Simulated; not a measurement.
# BCl (triplet): from Hartree-Fock to the top rungs, cc-pVDZ, part 2 of 2

Gaussian basis; cc-pVDZ, core rule «outside noble gas», up to 6 orbitals frozen. The steps go on from the part before.

### 9 CISDTQ

Contents of in.yaml:

```yaml
crystal:
  periodic: [false, false, false]
  atoms:
    - {symbol: B, position_ang: [0.000000, 0.000000, 0.000000]}
    - {symbol: Cl, position_ang: [0.000000, 0.000000, 1.696600]}
basis:
  gaussian: {orbitals: cc-pVDZ}
magnetization: {spin_polarized: false, initial_magnetization: 2}
correlation: {active_space: {ras: {orbitals: [4, 2, 20], electrons: 10, max_holes: 4, max_particles: 4}, fixed_orbitals: true}}
```

Run with:

```sh
dft run in.yaml --threads 2 --pin off --events-out ev --progress --plain --max-ram 16896MiB --backend cuda --devices 0, --max-vram 18GiB
```

What it wrote:

```text
Functional definition: HF
  name "HF"
  cite "Fock, Z. Phys. 61, 126 (1930) doi:10.1007/BF01340294"
  parent pbe
  exchange = exact_x
  correlation = 0
329 factors; integrals over basis functions are off by at most 8.4e-4 eV
mean field evaluation 1: about -13170.9448 eV, gradient 9.5e0 eV
mean field evaluation 2: about -13170.9926 eV, gradient 9.7e0 eV
mean field evaluation 4: about -13172.4163 eV, gradient 1.7e0 eV
mean field evaluation 8: about -13172.4640 eV, gradient 1.4e-1 eV
mean field evaluation 16: about -13171.3907 eV, gradient 9.0e0 eV
mean field -13172.46411756 eV, -484.0791277033 hartree, gradient 2.7e-6 eV, S^2 2.000000; 2 other end points of the search recorded, 0 dependent functions left out
reference -13172.46411756 eV, -484.0791277033 hartree; 12, 10 occupied and 20, 22 virtual orbitals, 329 factors
state -13177.77750490 eV, -484.2743910867 hartree
Total energy: -13177.77750490 eV, -484.2743910867 hartree
```

Run time: 41 s. Hardware: 1 × H100 (card shared with other runs) with 2 threads of AMD EPYC 7R13, shared host; peak host memory 1.3 GiB.

From the report: 5,133,956 determinants.

### 10 CCSDTQ on ROHF

Edit in.yaml of step 9 so:

```diff
@@ -8,2 +8,2 @@
 magnetization: {spin_polarized: false, initial_magnetization: 2}
-correlation: {active_space: {ras: {orbitals: [4, 2, 20], electrons: 10, max_holes: 4, max_particles: 4}, fixed_orbitals: true}}
+correlation: {method: ccsdtq, electrons: outside_noble_gas}
```

Launched as before.

What it wrote, shortened:

```text
Functional definition: HF
  name "HF"
  cite "Fock, Z. Phys. 61, 126 (1930) doi:10.1007/BF01340294"
  parent pbe
[...]
585 factors; integrals over basis functions are off by at most 2.0e-7 eV
[...]
mean field -13172.46415169 eV, -484.0791289578 hartree, gradient 2.9e-6 eV, S^2 2.000000; 2 other end points of the search recorded, 0 dependent functions left out
6 core orbitals not correlated: weight in the atoms' cores, before any rotation towards them, 1.000 or more for the frozen orbitals, at most 0.000 for the correlated occupied ones
reference -13172.46415169 eV, -484.0791289578 hartree; 6, 4 occupied and 20, 22 virtual orbitals, 585 factors
second order -4.61532389 eV of doubles, -0.03328322 eV of singles
cycle   1  -4.99309487 eV  change   -3.4e-1 eV  update   6.5e-2
[...]
cycle  17  -5.32912451 eV  change   -1.7e-7 eV  update   1.0e-6
Total energy: -13177.79327620 eV, -484.2749706714 hartree
```

Wall time 17 s (1 × H100 (card shared with other runs) with 2 threads of AMD EPYC 7R13, shared host); peak host memory 0.87 GiB.

From the report: correlation -5.3291 eV; T1 0.023; largest double amplitude 0.05.

### 11 CCSDTQ on UHF

Edit in.yaml of step 10 so:

```diff
@@ -7,3 +7,3 @@
   gaussian: {orbitals: cc-pVDZ}
-magnetization: {spin_polarized: false, initial_magnetization: 2}
+magnetization: {spin_polarized: true, initial_magnetization: 2}
 correlation: {method: ccsdtq, electrons: outside_noble_gas}
```

The command is unchanged.

What it wrote, shortened:

```text
Functional definition: HF
  name "HF"
  cite "Fock, Z. Phys. 61, 126 (1930) doi:10.1007/BF01340294"
  parent pbe
[...]
585 factors; integrals over basis functions are off by at most 2.0e-7 eV
[...]
mean field -13172.51590379 eV, -484.0810308123 hartree, gradient 1.9e-6 eV, S^2 2.006895; 2 other end points of the search recorded, 0 dependent functions left out
6 core orbitals not correlated: weight in the atoms' cores, before any rotation towards them, 1.000 or more for the frozen orbitals, at most 0.000 for the correlated occupied ones
reference -13172.51590379 eV, -484.0810308123 hartree; 6, 4 occupied and 20, 22 virtual orbitals, 585 factors
second order -4.60627091 eV of doubles, -0.00000000 eV of singles
cycle   1  -4.94726149 eV  change   -3.4e-1 eV  update   6.4e-2
[...]
cycle  17  -5.27764997 eV  change   -4.1e-7 eV  update   8.5e-7
Total energy: -13177.79355376 eV, -484.2749808715 hartree
```

Run time: 16 s. Hardware: 1 × H100 (card shared with other runs) with 2 threads of AMD EPYC 7R13, shared host; peak host memory 0.87 GiB.

From the report: ⟨S²⟩ of the determinant 2.007 (pure triplet: 2.00); correlation -5.2776 eV; T1 0.019; largest double amplitude 0.05.

### 12 CASSCF and MRCISD+Q, 10 electrons in 8 orbitals

Contents of in.yaml:

```yaml
crystal:
  periodic: [false, false, false]
  atoms:
    - {symbol: B, position_ang: [0.000000, 0.000000, 0.000000]}
    - {symbol: Cl, position_ang: [0.000000, 0.000000, 1.696600]}
basis:
  gaussian: {orbitals: cc-pVDZ}
magnetization: {spin_polarized: false, initial_magnetization: 2}
correlation: {method: fic_mrcisd_q, electrons: outside_noble_gas, active_space: {window: {electrons: 10, orbitals: 8}, shells: [{species: B, l: s, shell: 2}, {species: B, l: p, shell: 2}, {species: Cl, l: s, shell: 3}, {species: Cl, l: p, shell: 3}]}}
```

Run with:

```sh
dft run in.yaml --threads 1 --pin off --events-out ev --progress --plain --max-ram 2816MiB --backend cpu
```

What it wrote, shortened:

```text
Functional definition: HF
  name "HF"
  cite "Fock, Z. Phys. 61, 126 (1930) doi:10.1007/BF01340294"
  parent pbe
[...]
585 factors; integrals over basis functions are off by at most 2.0e-7 eV
[...]
mean field -13172.46415169 eV, -484.0791289578 hartree, gradient 2.9e-6 eV, S^2 2.000000; 2 other end points of the search recorded, 0 dependent functions left out
reference -13172.46415169 eV, -484.0791289578 hartree; 12, 10 occupied and 20, 22 virtual orbitals, 585 factors
state -13173.49256357 eV, -484.1169223973 hartree
contracted CI cycle   1: correlation 0.00000000 eV, 0.0000000000 hartree, residual 1.67e1 eV
contracted CI cycle   2: correlation -3.86878114 eV, -0.1421750845 hartree, residual 2.99e0 eV
contracted CI cycle   3: correlation -4.00264799 eV, -0.1470946006 hartree, residual 6.58e-1 eV
contracted CI cycle   4: correlation -4.00992899 eV, -0.1473621723 hartree, residual 1.57e-1 eV
contracted CI cycle   5: correlation -4.01032767 eV, -0.1473768234 hartree, residual 3.97e-2 eV
contracted CI cycle   6: correlation -4.01035316 eV, -0.1473777601 hartree, residual 1.06e-2 eV
contracted CI cycle   7: correlation -4.01035491 eV, -0.1473778248 hartree, residual 2.73e-3 eV
contracted CI cycle   8: correlation -4.01035503 eV, -0.1473778290 hartree, residual 6.86e-4 eV
state -13173.49256357 eV, -484.1169223973 hartree; corrected -13177.75675167 eV, -484.2736284194 hartree
Total energy: -13177.75675167 eV, -484.2736284194 hartree
Checks for a lower state left out: starts, orbital_swaps
```

It took 2.5 s on 1 thread of AMD EPYC 7R13, shared host; peak memory 0.25 GiB.

From the report: 784 determinants; active occupations 2.00, 2.00, 1.98, 1.98, 1.00, 1.00, 0.02, 0.02.

### 13 CASSCF and NEVPT2, 10 electrons in 8 orbitals

Contents of in.yaml:

```yaml
crystal:
  periodic: [false, false, false]
  atoms:
    - {symbol: B, position_ang: [0.000000, 0.000000, 0.000000]}
    - {symbol: Cl, position_ang: [0.000000, 0.000000, 1.696600]}
basis:
  gaussian: {orbitals: cc-pVDZ}
magnetization: {spin_polarized: false, initial_magnetization: 2}
correlation: {method: sc_nevpt2, electrons: outside_noble_gas, active_space: {window: {electrons: 10, orbitals: 8}, shells: [{species: B, l: s, shell: 2}, {species: B, l: p, shell: 2}, {species: Cl, l: s, shell: 3}, {species: Cl, l: p, shell: 3}]}}
```

The command is unchanged.

What it wrote:

```text
Functional definition: HF
  name "HF"
  cite "Fock, Z. Phys. 61, 126 (1930) doi:10.1007/BF01340294"
  parent pbe
  exchange = exact_x
  correlation = 0
585 factors; integrals over basis functions are off by at most 2.0e-7 eV
mean field evaluation 1: about -13170.9608 eV, gradient 9.5e0 eV
mean field evaluation 2: about -13170.9936 eV, gradient 9.6e0 eV
mean field evaluation 4: about -13172.4195 eV, gradient 1.7e0 eV
mean field evaluation 8: about -13172.4640 eV, gradient 1.4e-1 eV
mean field evaluation 16: about -13171.3928 eV, gradient 9.0e0 eV
mean field -13172.46415169 eV, -484.0791289578 hartree, gradient 2.9e-6 eV, S^2 2.000000; 2 other end points of the search recorded, 0 dependent functions left out
reference -13172.46415169 eV, -484.0791289578 hartree; 12, 10 occupied and 20, 22 virtual orbitals, 585 factors
state -13173.49256357 eV, -484.1169223973 hartree
state -13173.49256357 eV, -484.1169223973 hartree; corrected -13176.82948457 eV, -484.2395519820 hartree
Total energy: -13176.82948457 eV, -484.2395519820 hartree
Checks for a lower state left out: starts, orbital_swaps
```

Run time: 1.8 s. Hardware: 1 thread of AMD EPYC 7R13, shared host.

From the report: 784 determinants; active occupations 2.00, 2.00, 1.98, 1.98, 1.00, 1.00, 0.02, 0.02.

### 14 Natural occupations

Natural occupations of the CASSCF valence state about the gap (report; correlated orbitals 2 to 8): 1.997, 1.982, 1.977, 1.003, 1.001, 0.021, 0.021. The count of effectively unpaired electrons, Σ n²(2 − n)², is 2.01; a single determinant of this spin has 2.

### 15 The ladder

The yardstick is UCCSDTQ, where the cluster series has nearly closed. Rows without a time come out of other runs: HF, MP2 and CCSD of CCSD(T), CCSDT of CCSDT(Q), CASSCF and MRCISD of the multireference runs. The times of RCCSD(T), UCCSD(T) include forces.

| method | energy from the lowest RHF (kcal/mol) | from UCCSDTQ (kcal/mol) | time |
| --- | --- | --- | --- |
| RHF | 0.00 | +122.90 |  |
| UHF | -1.19 | +121.71 |  |
| RMP2 | -107.20 | +15.70 |  |
| UMP2 | -107.42 | +15.48 |  |
| CISD | -112.96 | +9.94 | 0.88 s |
| RCCSD | -119.11 | +3.79 |  |
| UCCSD | -119.12 | +3.78 |  |
| RCCSD(T) | -122.24 | +0.66 | 0.95 s |
| UCCSD(T) | -122.24 | +0.66 | 0.97 s |
| BCCD(T) | -122.24 | +0.66 | 0.82 s |
| RCCSDT | -122.66 | +0.24 |  |
| UCCSDT | -122.67 | +0.23 |  |
| CISDTQ | -122.53 | +0.37 | 41 s (GPU) |
| RCCSDT(Q) | -122.88 | +0.02 | 5.5 s |
| UCCSDT(Q) | -122.92 | -0.02 | 4.5 s |
| RCCSDTQ | -122.89 | +0.01 | 17 s (GPU) |
| UCCSDTQ | -122.90 | 0 | 16 s (GPU) |
| CASSCF valence | -23.72 | +99.18 |  |
| NEVPT2 valence | -100.67 | +22.23 | 1.8 s |
| MRCISD valence | -116.20 | +6.70 |  |
| MRCISD+Q valence | -122.05 | +0.85 | 2.5 s |

Some runs used a GPU and others CPU threads alone; cost is compared among the CPU runs only.

Among the levels timed on like hardware, those that no quicker one beats, quickest first: BCCD(T) (0.82 s, +0.66 kcal/mol); RCCSD(T) (0.95 s, +0.66 kcal/mol); UCCSD(T) (0.97 s, +0.66 kcal/mol); UCCSDT(Q) (4.5 s, -0.02 kcal/mol); RCCSDT(Q) (5.5 s, +0.02 kcal/mol).

With the free atoms at the same levels and basis (separate runs), the atomisation energy is 2.339 eV at UCCSDTQ, 2.331 eV at RCCSD(T), 2.330 eV at UCCSD(T), 2.323 eV at RHF.

### 16 Summary of results

The summary covers parts 1 to 2.

| quantity | value |
| --- | --- |
| UCCSDTQ below the RHF energy | -5.3294 eV |
| RMP2 from UCCSDTQ | +15.70 kcal/mol |
| UMP2 from UCCSDTQ | +15.48 kcal/mol |
| RCCSD from UCCSDTQ | +3.79 kcal/mol |
| RCCSD(T) from UCCSDTQ | +0.66 kcal/mol |
| UCCSD(T) from UCCSDTQ | +0.66 kcal/mol |
| RCCSDT(Q) from UCCSDTQ | +0.02 kcal/mol |
| UCCSDT(Q) from UCCSDTQ | -0.02 kcal/mol |
| NEVPT2 valence from UCCSDTQ | +22.23 kcal/mol |
| MRCISD+Q valence from UCCSDTQ | +0.85 kcal/mol |
| levels within 1 kcal/mol (43 meV) | RCCSD(T), UCCSD(T), BCCD(T), RCCSDT, UCCSDT, CISDTQ, RCCSDT(Q), UCCSDT(Q), RCCSDTQ, MRCISD+Q valence |
| T1 diagnostic | 0.023 |
| effectively unpaired electrons | 2.01 |

**Reading.** RCCSD(T) lands +0.66 kcal/mol from the yardstick (0.5 % of the correlation energy). One determinant dominates. Of the multireference levels listed MRCISD+Q valence comes nearest in total energy (+0.85 kcal/mol), which doesn't show that its space is the better one. These misses are within one basis, not against nature; the frozen cores of restricted and unrestricted runs differ, which can shift their rows.

RCCSDT(Q) reaches 0.02 kcal/mol from the reference in 5.5 s; the quickest level in the cost chart, BCCD(T), takes 0.82 s and misses by 0.66 kcal/mol.
